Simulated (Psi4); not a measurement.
# CH2N2 (cyanamide) at BHLYP/def2-TZVP

What is the vertical singlet–triplet gap of CH2N2 (cyanamide) at BHLYP/def2-TZVP? 

The calculation is run with Psi4 1.11.

**The experiment to reproduce.**

NIST CCCBDB quotes, for the gas: dipole moment 4.32 D.

The results are compared with them further down.

**1. The structure to begin with**

CH2N2 has 5 atoms, charge 0, and is taken as a singlet. As SMILES, `N#CN`. Geometry: relaxed at PBE0-D4/def2-TZVP.

Bond lengths: N1–C2 1.154 Å, C2–N3 1.335 Å, N3–H4 1.009 Å, N3–H5 1.009 Å. Angles: N1–C2–N3 177.4°, C2–N3–H4 115.2°, C2–N3–H5 115.2°, H4–N3–H5 113.6°.

**2. The energy at BHLYP/def2-TZVP**

File job.inp:

```
memory 2200 MB

molecule {
  0 1
  N      0.447810    -1.270520     1.345510
  C      0.216740    -0.523780     0.496350
  N     -0.007960     0.313840    -0.518670
  H     -0.900000     0.205110    -0.976640
  H      0.243420     1.275350    -0.346570
  symmetry c1
  no_reorient
  no_com
}

set {
  basis                def2-TZVP
  puream               true
  e_convergence        1e-09
  d_convergence        1e-08
  scf_type             pk
  dft_radial_points    99
  dft_spherical_points 590
}

e, wfn = energy("bhhlyp", return_wfn=True)
oeprop(wfn, "MAYER_INDICES", "QUADRUPOLE", "WIBERG_LOWDIN_INDICES", title="BHHLYP")
print_variables()
```

Started as:

```bash
$ psi4 job.inp job.out -n 1
```

job.out:

```text
Psi4 1.11 release

   => Loading Basis Set <=

    Name: DEF2-TZVP
    Role: ORBITAL
    Keyword: BASIS

         ---------------------------------------------------------
                                   SCF
                              RKS Reference
                        1 Threads,   2098 MiB Core
         ---------------------------------------------------------

  ==> Geometry <==

    Molecular point group: c1
    Full point group: C1

    Geometry (in Angstrom), charge = 0, multiplicity = 1:

       Center              X                  Y                   Z               Mass
    ------------   -----------------  -----------------  -----------------  -----------------
         N            0.447810000000    -1.270520000000     1.345510000000    14.003074004430
         C            0.216740000000    -0.523780000000     0.496350000000    12.000000000000
         N           -0.007960000000     0.313840000000    -0.518670000000    14.003074004430
         H           -0.900000000000     0.205110000000    -0.976640000000     1.007825032230
         H            0.243420000000     1.275350000000    -0.346570000000     1.007825032230

  Running in c1 symmetry.

  Rotational constants: A =      8.56284  B =      0.25964  C =      0.25608 [cm^-1]
  Rotational constants: A = 256707.42300  B =   7783.84048  C =   7677.01953 [MHz]
  Nuclear repulsion =   59.596520300164052

  Charge       = 0
  Multiplicity = 1
  Electrons    = 22
  Nalpha       = 11
  Nbeta        = 11

  ==> Algorithm <==

  SCF Algorithm Type is PK.
  DIIS enabled.
  MOM disabled.
  Fractional occupation disabled.
  Guess Type is SAD.
  Energy threshold   = 1.00e-09
  Density threshold  = 1.00e-08
  Integral threshold = 1.00e-12

  ==> Primary Basis <==

  Basis Set: DEF2-TZVP
    Blend: DEF2-TZVP
    Number of shells: 41
    Number of basis functions: 105
    Number of Cartesian functions: 120
    Spherical Harmonics?: true
    Max angular momentum: 3

  ==> DFT Potential <==

   => LibXC <=

    Version 7.1.2

   => Composite Functional: BHANDHLYP <=

    BHandHLYP Hyb-GGA Exchange-Correlation Functional

    Defined through Gaussian implementation.

    Deriv               =              1
    GGA                 =           TRUE
    Meta                =          FALSE

    Exchange Hybrid     =           TRUE
    MP2 Hybrid          =          FALSE

   => Exchange Functionals <=

    0.5000         Becke 88

   => Exact (HF) Exchange <=

    0.5000               HF

   => Correlation Functionals <=

    1.0000   Lee, Yang & Parr

   => LibXC Density Thresholds  <==

    XC_HYB_GGA_XC_BHANDHLYP:  1.00E-15

   => Molecular Quadrature <=

    Radial Scheme          =       TREUTLER
    Pruning Scheme         =           NONE
    Nuclear Scheme         =       TREUTLER

    Blocking Scheme        =         OCTREE
    BS radius alpha        =              1
    Pruning alpha          =              1
    Radial Points          =             99
    Spherical Points       =            590
    Total Points           =         279816
    Total Blocks           =           2074
    Max Points             =            256
    Max Functions          =            104
    Weights Tolerance      =       1.00E-15

  ==> Integral Setup <==

  Using in-core PK algorithm.
   Calculation information:
      Number of atoms:                   5
      Number of AO shells:              41
      Number of primitives:             72
      Number of atomic orbitals:       120
      Number of basis functions:       105

      Integral cutoff                 1.00e-12
      Number of threads:                 1

  Performing in-core PK
  Using 30974790 doubles for integral storage.
  We computed 357497 shell quartets total.
  Whereas there are 371091 unique shell quartets.

  ==> DiskJK: Disk-Based J/K Matrices <==

    J tasked:                  Yes
    K tasked:                  Yes
    wK tasked:                  No
    Memory [MiB]:              927
    Schwarz Cutoff:          1E-12

  Cached 50.0% of DFT collocation blocks in 0.358 [GiB].

  Minimum eigenvalue in the overlap matrix is 1.6450383170E-04.
  Reciprocal condition number of the overlap matrix is 2.4778337575E-05.
    Using symmetric orthogonalization.

  ==> Pre-Iterations <==

  SCF Guess: Superposition of Atomic Densities via on-the-fly atomic UHF (no occupation information).

   -------------------------
    Irrep   Nso     Nmo
   -------------------------
     A        105     105
   -------------------------
    Total     105     105
   -------------------------

  ==> Iterations <==

                        Total Energy        Delta E     RMS |[F,P]|

   @RKS iter SAD:  -148.06531310815234   -1.48065e+02   0.00000e+00
   @RKS iter   1:  -148.56173814521020   -4.96425e-01   6.48912e-03 DIIS/ADIIS
   @RKS iter   2:  -148.53108313533679    3.06550e-02   6.89095e-03 DIIS/ADIIS
   @RKS iter   3:  -148.74349159277099   -2.12408e-01   1.72778e-03 DIIS/ADIIS
   @RKS iter   4:  -148.75715685408207   -1.36653e-02   3.04360e-04 DIIS/ADIIS
   @RKS iter   5:  -148.75755608146767   -3.99227e-04   9.64061e-05 DIIS
   @RKS iter   6:  -148.75760156244161   -4.54810e-05   1.62573e-05 DIIS
   @RKS iter   7:  -148.75760398064781   -2.41821e-06   2.60929e-06 DIIS
   @RKS iter   8:  -148.75760412862778   -1.47980e-07   8.04303e-07 DIIS
   @RKS iter   9:  -148.75760414606410   -1.74363e-08   2.13946e-07 DIIS
   @RKS iter  10:  -148.75760414694381   -8.79709e-10   5.67712e-08 DIIS
   @RKS iter  11:  -148.75760414697390   -3.00986e-11   8.75551e-09 DIIS
  Energy and wave function converged.

  ==> Post-Iterations <==

   Electrons on quadrature grid:
      Ntotal   =   21.9999999869 ; deviation = -1.308e-08

    Orbital Energies [Eh]
    ---------------------

    Doubly Occupied:

       1A    -14.865581     2A    -14.792591     3A    -10.652634
       4A     -1.101636     5A     -1.013495     6A     -0.691797
       7A     -0.647150     8A     -0.484360     9A     -0.444964
      10A     -0.396380    11A     -0.342301

    Virtual:

      12A      0.026514    13A      0.071581    14A      0.114978
      15A      0.126526    16A      0.150772    17A      0.243746
      18A      0.250872    19A      0.283661    20A      0.297383
      21A      0.382092    22A      0.397728    23A      0.413166
      24A      0.440497    25A      0.500235    26A      0.504384
      27A      0.545906    28A      0.546846    29A      0.622257
      30A      0.712276    31A      0.713184    32A      0.773597
      33A      0.929755    34A      0.964733    35A      0.993583
      36A      1.182099    37A      1.221368    38A      1.308626
      39A      1.347404    40A      1.355020    41A      1.435501
      42A      1.452402    43A      1.485387    44A      1.506347
      45A      1.507600    46A      1.556987    47A      1.719761
      48A      1.778382    49A      1.807196    50A      1.892772
      51A      1.946923    52A      2.017647    53A      2.037795
      54A      2.267732    55A      2.317819    56A      2.327165
      57A      2.403592    58A      2.433196    59A      2.497757
      60A      2.617145    61A      2.714062    62A      2.730859
      63A      2.753018    64A      2.815653    65A      2.856584
      66A      2.936184    67A      2.969726    68A      3.026456
      69A      3.035156    70A      3.116559    71A      3.234750
      72A      3.307249    73A      3.431900    74A      3.453334
      75A      3.506434    76A      3.779438    77A      4.063007
      78A      4.110724    79A      4.115028    80A      4.332584
      81A      4.449017    82A      4.502336    83A      4.674290
      84A      4.682251    85A      4.726254    86A      4.790013
      87A      4.822155    88A      4.841639    89A      4.901673
      90A      4.924492    91A      4.941071    92A      4.994779
      93A      5.135094    94A      5.399072    95A      5.407460
      96A      5.588101    97A      5.642274    98A      5.731519
      99A      5.988707   100A      5.990899   101A      6.053035
     102A      6.678785   103A     23.408993   104A     32.381560
     105A     32.707794

    Final Occupation by Irrep:
              A
    DOCC [    11 ]
    NA   [    11 ]
    NB   [    11 ]

  @RKS Final Energy:  -148.75760414697390

   => Energetics <=

    Nuclear Repulsion Energy =             59.5965203001640518
    One-Electron Energy =                -318.3997149763739571
    Two-Electron Energy =                 120.3793250388689273
    DFT Exchange-Correlation Energy =     -10.3337345096329400
    Empirical Dispersion Energy =           0.0000000000000000
    VV10 Nonlocal Energy =                  0.0000000000000000
    Total Energy =                       -148.7576041469739039

Computation Completed

Properties will be evaluated at   0.000000,   0.000000,   0.000000 [a0]

Properties computed using the SCF density matrix

 Multipole Moments:

 ------------------------------------------------------------------------------------
     Multipole            Electronic (a.u.)      Nuclear  (a.u.)        Total (a.u.)
 ------------------------------------------------------------------------------------

 L = 1.  Multiply by 2.5417464519 to convert [e a0] to [Debye]
 Dipole X            :         -7.6906856            7.0350913           -0.6555942
 Dipole Y            :         17.1411622          -15.7961829            1.3449793
 Dipole Z            :        -15.1596940           14.0647969           -1.0948971
 Magnitude           :                                                    1.8540693

 ------------------------------------------------------------------------------------

	total time  =          9 seconds =       0.15 minutes

Properties will be evaluated at   0.000000,   0.000000,   0.000000 [a0]

Properties computed using the BHHLYP density matrix

 Multipole Moments:

 ------------------------------------------------------------------------------------
     Multipole            Electronic (a.u.)      Nuclear  (a.u.)        Total (a.u.)
 ------------------------------------------------------------------------------------

 L = 1.  Multiply by 2.5417464519 to convert [e a0] to [Debye]
 Dipole X            :         -7.6906856            7.0350913           -0.6555942
 Dipole Y            :         17.1411622          -15.7961829            1.3449793
 Dipole Z            :        -15.1596940           14.0647969           -1.0948971
 Magnitude           :                                                    1.8540693

 L = 2.  Multiply by 1.3450342976 to convert [e a0^2] to [Debye ang]
 Quadrupole XX       :        -21.7550634            9.1251090          -12.6299544
 Quadrupole XY       :         17.5042134          -16.2677925            1.2364209
 Quadrupole XZ       :        -19.8894867           20.3076367            0.4181499
 Quadrupole YY       :        -68.6351509           54.6504226          -13.9847283
 Quadrupole YZ       :         57.0810563          -54.6663004            2.4147559
 Quadrupole ZZ       :        -77.1968050           61.0938717          -16.1029333
 Traceless XX        :         34.1072764          -32.4980255            1.6092509
 Traceless YY        :        -12.7728111           13.0272882            0.2544770
 Traceless ZZ        :        -21.3344652           19.4707373           -1.8637280

 ------------------------------------------------------------------------------------

  Mayer Bond Indices:

  Irrep: 1 Size: 5 x 5

                 1                   2                   3                   4                   5

    1     0.00000000000000     3.01863180167341     0.04996761848552     0.01349774793072     0.01349834881862
    2     3.01863180167341     0.00000000000000     1.15545033996704     0.00417205130503     0.00417143879997
    3     0.04996761848552     1.15545033996704     0.00000000000000     0.90353990425807     0.90353788452323
    4     0.01349774793072     0.00417205130503     0.90353990425807     0.00000000000000     0.00116853787449
    5     0.01349834881862     0.00417143879997     0.90353788452323     0.00116853787449     0.00000000000000

  Atomic Valences:

 #  #
 Irrep: 1
      1:    3.095595516908261
      2:    4.182425631745443
      3:    3.012495747233858
      4:    0.922378241368313
      5:    0.922376210016302

  Wiberg Bond Indices using Orthogonal Lowdin Orbitals:

  Irrep: 1 Size: 5 x 5

                 1                   2                   3                   4                   5

    1     0.00000000000000     3.33464659220539     0.23016552613838     0.01872309500455     0.01872354910858
    2     3.33464659220539     0.00000000000000     1.73315349921609     0.11543116264457     0.11543098520975
    3     0.23016552613838     1.73315349921609     0.00000000000000     0.91164514760802     0.91163869677954
    4     0.01872309500455     0.11543116264457     0.91164514760802     0.00000000000000     0.03243507399370
    5     0.01872354910858     0.11543098520975     0.91163869677954     0.03243507399370     0.00000000000000

  Atomic Valences:

 #  #
 Irrep: 1
      1:    3.602258762456909
      2:    5.298662239275806
      3:    3.786602869742031
      4:    1.078234479250838
      5:    1.078228305091570

  Variable Map:
  ----------------------------------------------------------------------------
  "CURRENT ENERGY"              =>    -148.757604146974
  "CURRENT REFERENCE ENERGY"    =>    -148.757604146974
  "DD SOLVATION ENERGY"         =>       0.000000000000
  "DFT FUNCTIONAL TOTAL ENERGY" =>    -148.757604146974
  "DFT TOTAL ENERGY"            =>    -148.757604146974
  "DFT VV10 ENERGY"             =>       0.000000000000
  "DFT XC ENERGY"               =>     -10.333734509633
  "GRID ELECTRONS ALPHA"        =>      10.999999993460
  "GRID ELECTRONS BETA"         =>      10.999999993460
  "GRID ELECTRONS TOTAL"        =>      21.999999986920
  "NUCLEAR REPULSION ENERGY"    =>      59.596520300164
  "ONE-ELECTRON ENERGY"         =>    -318.399714976374
  "PCM POLARIZATION ENERGY"     =>       0.000000000000
  "PE ENERGY"                   =>       0.000000000000
  "SCF ITERATION ENERGY"        =>    -148.757604146974
  "SCF ITERATIONS"              =>      11.000000000000
  "SCF TOTAL ENERGY"            =>    -148.757604146974
  "TWO-ELECTRON ENERGY"         =>     120.379325038869
  "XC GRID RADIAL POINTS"       =>      99.000000000000
  "XC GRID SPHERICAL POINTS"    =>     590.000000000000
  "XC GRID TOTAL POINTS"        =>  279816.000000000000

  Array Variable Map:
  ----------------------------------------------------------------------------
  "BHHLYP DIPOLE"               =>      -0.655594248508 ... -1.094897080570 1 by 3
  "BHHLYP QUADRUPOLE"           =>     -12.629954436718 ... -16.102933315808 1 by 6
  "CURRENT DIPOLE"              =>      -0.655594248508 ... -1.094897080570 1 by 3
  "SCF DIPOLE"                  =>      -0.655594248508 ... -1.094897080570 1 by 3
  "SCF TOTAL ENERGIES"          =>    -148.065313108152 ... -148.757604146974 1 by 12

    Psi4 run time: 0:00:09.09
```

Run time: 10 s. Hardware: 1 thread of Intel Xeon 6975P-C (Granite Rapids), shared host; peak memory 0.82 GiB.

(Continued in part 2 of 2.)
